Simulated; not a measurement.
# SiCl (quartet): correlated methods under varied settings at distance Si1–Cl2 = 5.514 Å

What do other methods and options give for SiCl (quartet) at this geometry, and how long do they take?

Program: an electronic-structure code, Gaussian basis. Level of theory: the settings change from run to run. These are calculated values, not measurements.

17 further runs of the same task are left out: 14 that didn't finish, 3 set aside as unsound or not needed.

## Step 1: What is computed

The geometry derives from a PBE0/def2-TZVP stationary point (not a proven minimum). One bond is set to the value named and the two fragments are kept rigid.

2 atoms, charge 0, spin multiplicity 4.

Atoms are counted from 1 here; the program's logs count them from 0.

No contacts short enough for the rule that draws bonds.

## Step 2: NEVPT4(SD)(5,7)/6-31G

File in.yaml:

```yaml
crystal:
  periodic: [false, false, false]
  atoms:
    - {symbol: Si, position_ang: [0.000000, 0.000000, 0.000000]}
    - {symbol: Cl, position_ang: [0.000000, 0.000000, 5.514000]}
basis:
  gaussian: {orbitals: 6-31G}
magnetization: {spin_polarized: false, initial_magnetization: 3}
hamiltonian: {pseudopotentials: {relativity: scalar}}
correlation: {method: fic_nevpt4_sd, electrons: outside_noble_gas, active_space: {window: {electrons: 5, orbitals: 7}}}
```

Started as:

```sh
$ dft run in.yaml --threads 1 --pin off --events-out ev --progress --plain --max-ram 2393MiB
```

What it wrote:

```text
Functional definition: HF
  name "HF"
  cite "Fock, Z. Phys. 61, 126 (1930) doi:10.1007/BF01340294"
  parent pbe
  exchange = exact_x
  correlation = 0
283 factors; integrals over basis functions are off by at most 2.9e-4 eV
mean field evaluation 1: about -20410.0441 eV, gradient 4.5e0 eV
mean field evaluation 2: about -20410.0441 eV, gradient 4.5e0 eV
mean field evaluation 4: about -20410.3234 eV, gradient 3.6e-1 eV
mean field evaluation 8: about -20410.3248 eV, gradient 8.1e-5 eV
mean field evaluation 16: about -20410.3252 eV, gradient 1.0e-1 eV
mean field evaluation 32: about -20410.3325 eV, gradient 1.4e-6 eV
mean field evaluation 64: about -20410.3273 eV, gradient 2.4e-2 eV
mean field evaluation 96: about -20410.3310 eV, gradient 1.5e-1 eV
mean field evaluation 128: about -20410.3298 eV, gradient 3.3e-2 eV
mean field evaluation 160: about -20410.3325 eV, gradient 3.2e-3 eV
mean field evaluation 192: about -20410.3248 eV, gradient 2.8e-6 eV
mean field evaluation 224: about -20410.3298 eV, gradient 3.5e-1 eV
mean field -20410.33251706 eV, -750.0658853817 hartree, gradient 1.3e-6 eV, S^2 3.750000; 19 other end points of the search recorded, 0 dependent functions left out
reference -20410.33251706 eV, -750.0658853817 hartree; 17, 14 occupied and 9, 12 virtual orbitals, 283 factors
state -20410.84475723 eV, -750.0847098607 hartree
state -20410.84475723 eV, -750.0847098607 hartree; corrected -20411.79134838 eV, -750.1194964439 hartree
state -20410.84403543 eV, -750.0846833350 hartree
state -20410.84403543 eV, -750.0846833350 hartree; corrected -20411.79012597 eV, -750.1194515212 hartree
state -20410.84475723 eV, -750.0847098607 hartree; corrected -20411.79134838 eV, -750.1194964439 hartree
Total energy: -20411.79134838 eV, -750.1194964439 hartree
Relativity: scalar
```

It took 23 s on 1 thread of Arm Neoverse N1, shared host.

From the report: 245 determinants; active occupations 1.96, 1.00, 1.00, 1.00, 0.04, 0.01, 0.00.

## Step 3: CASSCF(3,4)/6-31G

File in.yaml:

```yaml
crystal:
  periodic: [false, false, false]
  atoms:
    - {symbol: Si, position_ang: [0.000000, 0.000000, 0.000000]}
    - {symbol: Cl, position_ang: [0.000000, 0.000000, 5.514000]}
basis:
  gaussian: {orbitals: 6-31G}
magnetization: {spin_polarized: false, initial_magnetization: 3}
correlation: {active_space: {window: {electrons: 3, orbitals: 4}}}
scf: {lower_state_search: light}
output: {forces: true}
```

Same command.

What it wrote, shortened:

```text
Functional definition: HF
  name "HF"
  cite "Fock, Z. Phys. 61, 126 (1930) doi:10.1007/BF01340294"
  parent pbe
[...]
280 factors; integrals over basis functions are off by at most 3.1e-4 eV
[...]
mean field -20361.50143422 eV, -748.2713761861 hartree, gradient 5.9e-9 eV, S^2 3.750000; 19 other end points of the search recorded, 0 dependent functions left out
reference -20361.50143422 eV, -748.2713761861 hartree; 17, 14 occupied and 9, 12 virtual orbitals, 280 factors
state -20361.50143422 eV, -748.2713761861 hartree
[...]
Total energy: -20361.50143422 eV, -748.2713761861 hartree
Atom 0 at     0.000000     0.000000     0.000000 Å, force    -0.000000     0.000000     0.005269 eV/Å
Atom 1 at     0.000000     0.000000     5.514000 Å, force     0.000000    -0.000000    -0.005269 eV/Å
Dipole moment:    -0.000000    -0.000000     0.004647 e Å
```

It took 7.5 s on 1 thread of Arm Neoverse N1, shared host.

From the report: 4 determinants; active occupations 1.00, 1.00, 1.00, 0.00. With so small a space the active step adds no correlation: the energy is the mean field's.

## Step 4: CCSD on UHF/cc-pVTZ-DK

File in.yaml:

```yaml
crystal:
  periodic: [false, false, false]
  atoms:
    - {symbol: Si, position_ang: [0.000000, 0.000000, 0.000000]}
    - {symbol: Cl, position_ang: [0.000000, 0.000000, 5.514000]}
basis:
  gaussian: {orbitals: cc-pVTZ-DK}
magnetization: {spin_polarized: true, initial_magnetization: 3}
correlation: {method: ccsd, electrons: outside_noble_gas}
```

Same command.

What it wrote, shortened:

```text
Functional definition: HF
  name "HF"
  cite "Fock, Z. Phys. 61, 126 (1930) doi:10.1007/BF01340294"
  parent pbe
[...]
401 factors; integrals over basis functions are off by at most 2.0e-4 eV
[...]
mean field -20418.17460141 eV, -750.3540766661 hartree, gradient 1.1e-9 eV, S^2 3.773782; 27 other end points of the search recorded, 0 dependent functions left out
determinant -20418.17460141 eV, -750.3540766661 hartree, with singles and doubles -20425.11650559 eV, -750.6091869393 hartree
determinant -20418.17362799 eV, -750.3540408935 hartree, with singles and doubles -20425.11585189 eV, -750.6091629161 hartree
determinant -20418.16892812 eV, -750.3538681765 hartree, with singles and doubles -20425.11196852 eV, -750.6090202049 hartree
determinant -20418.16695536 eV, -750.3537956789 hartree, with singles and doubles -20425.11025438 eV, -750.6089572116 hartree
[...]
determinant -20418.17362799 eV, -750.3540408935 hartree, with singles and doubles -20425.11594215 eV, -750.6091662331 hartree
determinant -20418.16892812 eV, -750.3538681765 hartree, with singles and doubles -20425.11206050 eV, -750.6090235850 hartree
determinant -20418.16695536 eV, -750.3537956789 hartree, with singles and doubles -20425.11035507 eV, -750.6089609117 hartree
determinant -20418.16231830 eV, -750.3536252700 hartree, with singles and doubles -20425.10567328 eV, -750.6087888593 hartree
10 core orbitals not correlated: weight in the atoms' cores, before any rotation towards them, 1.000 or more for the frozen orbitals, at most 0.000 for the correlated occupied ones
reference -20418.17460141 eV, -750.3540766661 hartree; 7, 4 occupied and 51, 54 virtual orbitals, 401 factors
second order -5.82884366 eV of doubles, -0.00000000 eV of singles
cycle   1  -6.94198929 eV  change    6.7e-7 eV  update   2.7e-6
Total energy: -20425.11659070 eV, -750.6091900670 hartree
Relativity: scalar
```

Run time: 52 s. Hardware: 1 thread of Arm Neoverse N1, shared host.

From the report: ⟨S²⟩ of the determinant 3.774 (pure quartet: 3.75); correlation -6.9420 eV; T1 0.009; largest double amplitude 0.10.

## Step 5: CASSCF(5,8)/cc-pVDZ

File in.yaml:

```yaml
crystal:
  periodic: [false, false, false]
  atoms:
    - {symbol: Si, position_ang: [0.000000, 0.000000, 0.000000]}
    - {symbol: Cl, position_ang: [0.000000, 0.000000, 5.514000]}
basis:
  gaussian: {orbitals: cc-pVDZ}
magnetization: {spin_polarized: false, initial_magnetization: 3}
correlation: {active_space: {window: {electrons: 5, orbitals: 8}}}
accuracy: high
```

The command is unchanged.

What it wrote, shortened:

```text
Functional definition: HF
  name "HF"
  cite "Fock, Z. Phys. 61, 126 (1930) doi:10.1007/BF01340294"
  parent pbe
[...]
627 factors; integrals over basis functions are off by at most 3.2e-9 eV
[...]
mean field -20362.65584007 eV, -748.3137998189 hartree, gradient 1.4e-8 eV, S^2 3.750000; 20 other end points of the search recorded, 0 dependent functions left out
reference -20362.65584007 eV, -748.3137998189 hartree; 17, 14 occupied and 19, 22 virtual orbitals, 627 factors
state -20363.83107126 eV, -748.3569887682 hartree
the orbitals are reached from a further start. From the first start the search ends at -20363.35459324 eV, -748.3394785241 hartree
Total energy: -20363.83107126 eV, -748.3569887682 hartree
```

Run time: 1.8 min. Hardware: 1 thread of Arm Neoverse N1, shared host.

From the report: 560 determinants; active occupations 1.93, 1.00, 1.00, 0.99, 0.04, 0.01, 0.01, 0.01.

## Step 6: NEVPT2(7,8)/6-31G

File in.yaml:

```yaml
crystal:
  periodic: [false, false, false]
  atoms:
    - {symbol: Si, position_ang: [0.000000, 0.000000, 0.000000]}
    - {symbol: Cl, position_ang: [0.000000, 0.000000, 5.514000]}
basis:
  gaussian: {orbitals: 6-31G}
magnetization: {spin_polarized: false, initial_magnetization: 3}
correlation: {method: sc_nevpt2, electrons: valence, active_space: {window: {electrons: 7, orbitals: 8}, states: [{multiplicity: 4, weights: [0.5, 1, 0.5]}, {multiplicity: 6, weights: [1]}]}}
scf: {lower_state_search: full}
```

Same command.

What it wrote, shortened:

```text
Functional definition: HF
  name "HF"
  cite "Fock, Z. Phys. 61, 126 (1930) doi:10.1007/BF01340294"
  parent pbe
[...]
463 factors; integrals over basis functions are off by at most 3.0e-8 eV
[...]
mean field -20361.50144120 eV, -748.2713764428 hartree, gradient 1.2e-6 eV, S^2 3.750000; 24 other end points of the search recorded, 0 dependent functions left out
reference -20361.50144120 eV, -748.2713764428 hartree; 17, 14 occupied and 9, 12 virtual orbitals, 463 factors
state -20361.96241666 eV, -748.2883169783 hartree
state -20361.95593051 eV, -748.2880786167 hartree
state -20361.94609885 eV, -748.2877173099 hartree
state -20361.96241666 eV, -748.2883169783 hartree; corrected -20362.74119328 eV, -748.3169364915 hartree
state -20361.95593051 eV, -748.2880786167 hartree; corrected -20362.73457854 eV, -748.3166934042 hartree
[...]
state -20361.94635546 eV, -748.2877267402 hartree; corrected -20362.74886293 eV, -748.3172183458 hartree
state -20361.87982400 eV, -748.2852817541 hartree; corrected -20362.71875510 eV, -748.3161119033 hartree
state -20359.01731437 eV, -748.1800864657 hartree
state -20359.01731437 eV, -748.1800864657 hartree; corrected -20359.76461635 eV, -748.2075493066 hartree
state -20361.96241666 eV, -748.2883169783 hartree; corrected -20362.74119328 eV, -748.3169364915 hartree
state -20361.95593051 eV, -748.2880786167 hartree; corrected -20362.73457854 eV, -748.3166934042 hartree
state -20361.94609885 eV, -748.2877173099 hartree; corrected -20362.72942363 eV, -748.3165039648 hartree
state -20359.15679045 eV, -748.1852121170 hartree; corrected -20359.80719260 eV, -748.2091139552 hartree
[...]
an earlier search ended where averaged states of different weights were degenerate, so these states were given the mean of their weights and the orbitals were optimised with it; in the result, neighbours among these states lie up to 6.5e-3 eV apart
Total energy: -20361.75957776 eV, -748.2808627865 hartree
```

Wall time 3.7 min (1 thread of Arm Neoverse N1, shared host).

From the report: 1,568 determinants; active occupations (of the averaged states) 1.99, 1.64, 1.00, 0.84, 0.76, 0.76, 0.01, 0.00.

## Step 7: All runs side by side

Where basis and cores are those of an earlier FCI/6-31G run (-20362.9939 eV), and the state is the same kind, the miss against it is given.

```
                                     level         correlated  functions  energy (eV)  from FCI (meV)     time
    NEVPT4(SD)(5,7)/6-31G (relativity set)  outside noble gas         26  -20411.7913                     23 s
                         CASSCF(3,4)/6-31G                            26  -20361.5014          1492.4    7.5 s
                    CCSD on UHF/cc-pVTZ-DK  outside noble gas         68  -20425.1166                     52 s
                       CASSCF(5,8)/cc-pVDZ                            36  -20363.8311                  1.8 min
NEVPT2(7,8)/6-31G (mean of several states)            valence         26  -20361.7596                  3.7 min
```

## Step 8: Summary of results

```
quantity                                                value
    runs                                                    5
quickest                             CASSCF(3,4)/6-31G, 7.5 s
 slowest  NEVPT2(7,8)/6-31G (mean of several states), 3.7 min
```

Total energies in different bases, with other cores or another treatment of relativity can't be set against each other. NEVPT2(7,8)/6-31G (mean of several states) took 30 times as long as CASSCF(3,4)/6-31G; the jobs differ in more than the method. Hartree-Fock, CASSCF and CASCI lack dynamic correlation by design.
